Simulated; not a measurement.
With plane-wave PAW LDA, TiSi₂ in the orthorhombic phase (Fddd; Ti on 8b, Si on 16f) relaxes to a = 4.723 Å, b = 8.122 Å, c = 8.444 Å. Against the elements it lies at -0.66 eV/atom, with no fitted shifts.

Electronic character: metallic (no gap).

An equation-of-state fit gives a bulk modulus of 157 GPa.

Measured, for comparison: ΔH_f (eV/atom) -0.59 [room temperature; 298 K; as given in Amanda Wang, Ryan Kingsbury, Matthew McDermott et al., Scientific Reports (2021), doi:10.1038/s41598-021-94550-5] against -0.66. The calculation is for a static lattice.

The LDA relaxation kept the symmetry of its start. No spin polarisation was allowed. The references are the lowest solids computed at this level, not always the standard phases.

Potentials: the earlier of the program's two PAW sets. The files were generated under PBE; for other functionals the program regenerates the frozen cores, and for LDA and PBEsol the local potential too.
